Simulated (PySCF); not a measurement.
CHO, charge -1, singlet, at the geometry of the source list, with bond 1-2 at 1.6 times its length; PySCF with SVWN5/6-311G**.

Here is a job for PySCF.
```python
from pyscf import gto, scf, dft

mol = gto.M(
    atom='''
O     0.00000000    0.31146300    1.74132900
C     0.00000000    0.31146300   -0.21085500
H     0.00000000   -0.62292700   -0.79840500
''',
    basis='6-311g**',
    charge=-1,
    verbose=4,
)

mf = dft.RKS(mol)
mf.xc = 'lda,vwn'
mf.level_shift = 0.3
mf.max_cycle = 100
mf.kernel()
```

**Question.** Predict the main parts of the log of this PySCF run.

**Answer.** 
```
PySCF version 2.14.0

[INPUT] verbose = 4
[INPUT] num. atoms = 3
[INPUT] num. electrons = 16
[INPUT] charge = -1
[INPUT] spin (= nelec alpha-beta = 2S) = 0
[INPUT] symmetry False subgroup None
[INPUT] Mole.unit = angstrom
[INPUT] Symbol           X                Y                Z      unit          X                Y                Z       unit  Magmom
[INPUT]  1 O      0.000000000000   0.311463000000   1.741329000000 AA    0.000000000000   0.588579767935   3.290634902763 Bohr   0.0
[INPUT]  2 C      0.000000000000   0.311463000000  -0.210855000000 AA    0.000000000000   0.588579767935  -0.398458201995 Bohr   0.0
[INPUT]  3 H      0.000000000000  -0.622927000000  -0.798405000000 AA    0.000000000000  -1.177161425597  -1.508766786483 Bohr   0.0

nuclear repulsion = 17.452260400296
number of shells = 20
number of NR pGTOs = 70
number of NR cGTOs = 42
basis = 6-311g**
ecp = {}

******** <class 'pyscf.dft.rks.RKS'> ********
method = RKS
initial guess = minao
damping factor = 0
level_shift factor = 0.3
DIIS = <class 'pyscf.scf.diis.CDIIS'>
diis_start_cycle = 1
diis_space = 8
diis_damp = 0
SCF conv_tol = 1e-09
SCF conv_tol_grad = None
SCF max_cycles = 100
direct_scf = True
direct_scf_tol = 1e-13
XC library pyscf.dft.libxc version 7.1.2
    S. Lehtola, C. Steigemann, M. J. T. Oliveira, and M. A. L. Marques,  SoftwareX 7, 1–5 (2018)
XC functionals = lda,vwn
    P. A. M. Dirac,  Math. Proc. Cambridge Philos. Soc. 26, 376 (1930)
    F. Bloch,  Z. Phys. 57, 545 (1929)
    S. H. Vosko, L. Wilk, and M. Nusair,  Can. J. Phys. 58, 1200 (1980)
radial grids:
    Treutler-Ahlrichs [JCP 102, 346 (1995); DOI:10.1063/1.469408] (M4) radial grids

becke partition: Becke, JCP 88, 2547 (1988); DOI:10.1063/1.454033
pruning grids: <function nwchem_prune>
grids dens level: 3
symmetrized grids: False
atomic radii adjust function: <function treutler_atomic_radii_adjust>
small_rho_cutoff = 0
Set gradient conv threshold to 3.16228e-05
Initial guess from minao.
tot grids = 38008
init E= -112.544831659729
  HOMO = -0.0745230906329439  LUMO = 0.0360631155406743  gap/eV = 3.00920
cycle= 1 E= -112.223425937395  delta_E= 0.321  |g|= 1.44  |ddm|= 1.22
  HOMO = 0.430506656390254  LUMO = 0.576773985999097  gap/eV = 3.98014
cycle= 2 E= -105.6215854414  delta_E=  6.6  |g|= 3.78  |ddm|= 9.54
  HOMO = 0.282856176037335  LUMO = 0.379147414379782  gap/eV = 2.62022
cycle= 3 E= -108.882371023065  delta_E= -3.26  |g|=  3.3  |ddm|= 2.45
  HOMO = 0.211212528301719  LUMO = 0.384000772221807  gap/eV = 4.70181
cycle= 4 E= -110.766565699963  delta_E= -1.88  |g|=  2.8  |ddm|= 3.46
  HOMO = 0.194931997560047  LUMO = 0.461521435053118  gap/eV = 7.25427
cycle= 5 E= -111.241471723201  delta_E= -0.475  |g|= 2.49  |ddm|= 1.29
  HOMO = 0.135879922438743  LUMO = 0.392376300949191  gap/eV = 6.97962
cycle= 6 E= -111.898918791898  delta_E= -0.657  |g|= 1.93  |ddm|= 2.44
  HOMO = 0.152074249116584  LUMO = 0.429559011759796  gap/eV = 7.55074
cycle= 7 E= -112.100950400979  delta_E= -0.202  |g|=  1.7  |ddm|= 0.964
  HOMO = 0.174562294218827  LUMO = 0.453002047573626  gap/eV = 7.57673
cycle= 8 E= -112.009517869753  delta_E= 0.0914  |g|=  1.8  |ddm|= 0.457
  HOMO = 0.120696591600076  LUMO = 0.407271502797251  gap/eV = 7.79810
cycle= 9 E= -112.276110750091  delta_E= -0.267  |g|= 1.47  |ddm|= 0.888
  HOMO = 0.0821672077231206  LUMO = 0.358964104470243  gap/eV = 7.53203
cycle= 10 E= -112.769746096561  delta_E= -0.494  |g|= 0.196  |ddm|= 1.02
  HOMO = 0.0880762881930828  LUMO = 0.403435291142451  gap/eV = 8.58136
cycle= 11 E= -112.788204158864  delta_E= -0.0185  |g|= 0.0454  |ddm|= 0.358
  HOMO = 0.0884725621712583  LUMO = 0.403028443171564  gap/eV = 8.55950
cycle= 12 E= -112.790559813947  delta_E= -0.00236  |g|= 0.0393  |ddm|= 0.178
  HOMO = 0.0941070687798131  LUMO = 0.405805747162866  gap/eV = 8.48175
cycle= 13 E= -112.791551993034  delta_E= -0.000992  |g|= 0.0146  |ddm|=  0.1
  HOMO = 0.0939424151946042  LUMO = 0.406169492334644  gap/eV = 8.49613
cycle= 14 E= -112.791904558073  delta_E= -0.000353  |g|= 0.00956  |ddm|= 0.0687
  HOMO = 0.094197299948295  LUMO = 0.406515725848777  gap/eV = 8.49862
cycle= 15 E= -112.792060411267  delta_E= -0.000156  |g|= 0.00736  |ddm|= 0.0464
  HOMO = 0.0944510319220484  LUMO = 0.406730253531538  gap/eV = 8.49755
cycle= 16 E= -112.79213342639  delta_E= -7.3e-05  |g|= 0.00686  |ddm|= 0.0317
  HOMO = 0.0942408833373918  LUMO = 0.406578237828128  gap/eV = 8.49913
cycle= 17 E= -112.792173503414  delta_E= -4.01e-05  |g|= 0.00554  |ddm|= 0.0226
  HOMO = 0.0942831221997977  LUMO = 0.406683920993139  gap/eV = 8.50086
cycle= 18 E= -112.792196040631  delta_E= -2.25e-05  |g|= 0.00394  |ddm|= 0.0153
  HOMO = 0.0942769365093952  LUMO = 0.406661285014845  gap/eV = 8.50041
cycle= 19 E= -112.792207588685  delta_E= -1.15e-05  |g|= 0.00298  |ddm|= 0.0109
  HOMO = 0.0943444881453956  LUMO = 0.406676471424493  gap/eV = 8.49899
cycle= 20 E= -112.792213167401  delta_E= -5.58e-06  |g|= 0.00284  |ddm|= 0.00755
  HOMO = 0.0942803255638722  LUMO = 0.406641004821918  gap/eV = 8.49977
cycle= 21 E= -112.792216710279  delta_E= -3.54e-06  |g|= 0.00233  |ddm|= 0.00545
  HOMO = 0.0942691192132266  LUMO = 0.406640106931814  gap/eV = 8.50005
cycle= 22 E= -112.792218919442  delta_E= -2.21e-06  |g|= 0.00179  |ddm|= 0.00393
  HOMO = 0.0942867639466023  LUMO = 0.406645169448574  gap/eV = 8.49971
cycle= 23 E= -112.792220101927  delta_E= -1.18e-06  |g|= 0.0015  |ddm|= 0.00282
  HOMO = 0.0942867252847996  LUMO = 0.406648590958298  gap/eV = 8.49980
cycle= 24 E= -112.792220858836  delta_E= -7.57e-07  |g|= 0.0012  |ddm|= 0.00208
  HOMO = 0.0942843822810069  LUMO = 0.406647742801553  gap/eV = 8.49984
cycle= 25 E= -112.79222133122  delta_E= -4.72e-07  |g|= 0.000929  |ddm|= 0.00155
  HOMO = 0.0942840356917785  LUMO = 0.406645439790214  gap/eV = 8.49979
cycle= 26 E= -112.792221601942  delta_E= -2.71e-07  |g|= 0.000739  |ddm|= 0.00114
  HOMO = 0.09428473749416  LUMO = 0.406645129562285  gap/eV = 8.49976
cycle= 27 E= -112.792221762341  delta_E= -1.6e-07  |g|= 0.000593  |ddm|= 0.000846
  HOMO = 0.0942835359050846  LUMO = 0.406643155991354  gap/eV = 8.49974
cycle= 28 E= -112.79222185781  delta_E= -9.55e-08  |g|= 0.000483  |ddm|= 0.000636
  HOMO = 0.0942836502468687  LUMO = 0.40664346439674  gap/eV = 8.49974
cycle= 29 E= -112.792221918077  delta_E= -6.03e-08  |g|= 0.000384  |ddm|= 0.000476
  HOMO = 0.0942838514967086  LUMO = 0.406642954061756  gap/eV = 8.49972
cycle= 30 E= -112.792221953905  delta_E= -3.58e-08  |g|= 0.000313  |ddm|= 0.000361
  HOMO = 0.0942838546514402  LUMO = 0.406642917557129  gap/eV = 8.49972
cycle= 31 E= -112.792221976394  delta_E= -2.25e-08  |g|= 0.000252  |ddm|= 0.000272
  HOMO = 0.0942832921149233  LUMO = 0.406642387186412  gap/eV = 8.49972
cycle= 32 E= -112.792221990704  delta_E= -1.43e-08  |g|= 0.000199  |ddm|= 0.000207
  HOMO = 0.0942837945783701  LUMO = 0.406642806601781  gap/eV = 8.49972
cycle= 33 E= -112.792221999554  delta_E= -8.85e-09  |g|= 0.000157  |ddm|= 0.000157
  HOMO = 0.0942841448203353  LUMO = 0.406642660016118  gap/eV = 8.49971
cycle= 34 E= -112.792222004717  delta_E= -5.16e-09  |g|= 0.000127  |ddm|= 0.00012
  HOMO = 0.0942840917786398  LUMO = 0.406642622200902  gap/eV = 8.49971
cycle= 35 E= -112.792222007998  delta_E= -3.28e-09  |g|= 0.000102  |ddm|= 9.15e-05
  HOMO = 0.0942840836584331  LUMO = 0.406642406061707  gap/eV = 8.49970
cycle= 36 E= -112.792222009951  delta_E= -1.95e-09  |g|= 8.34e-05  |ddm|= 6.98e-05
  HOMO = 0.0942841646696451  LUMO = 0.406642420401468  gap/eV = 8.49970
cycle= 37 E= -112.792222011155  delta_E= -1.2e-09  |g|= 6.9e-05  |ddm|= 5.31e-05
  HOMO = 0.0942841638541445  LUMO = 0.406642424949595  gap/eV = 8.49970
cycle= 38 E= -112.79222201194  delta_E= -7.85e-10  |g|= 5.66e-05  |ddm|= 4.07e-05
  HOMO = 0.0942842401549555  LUMO = 0.406642473636392  gap/eV = 8.49970
cycle= 39 E= -112.792222012451  delta_E= -5.11e-10  |g|= 4.61e-05  |ddm|= 3.11e-05
  HOMO = 0.0942842159145982  LUMO = 0.406642458338851  gap/eV = 8.49970
cycle= 40 E= -112.792222012782  delta_E= -3.31e-10  |g|= 3.74e-05  |ddm|= 2.41e-05
  HOMO = 0.0942842584027268  LUMO = 0.406642465743758  gap/eV = 8.49970
cycle= 41 E= -112.792222012991  delta_E= -2.1e-10  |g|= 3.05e-05  |ddm|= 1.86e-05
  HOMO = 0.0942782965911601  LUMO = 0.106642956607756  gap/eV = 0.33646
Extra cycle  E= -112.792221979308  delta_E= 3.37e-08  |g|= 0.000379  |ddm|= 0.000218
SCF not converged.
SCF energy = -112.792221979308
```

The run did not converge; its last values are not results.
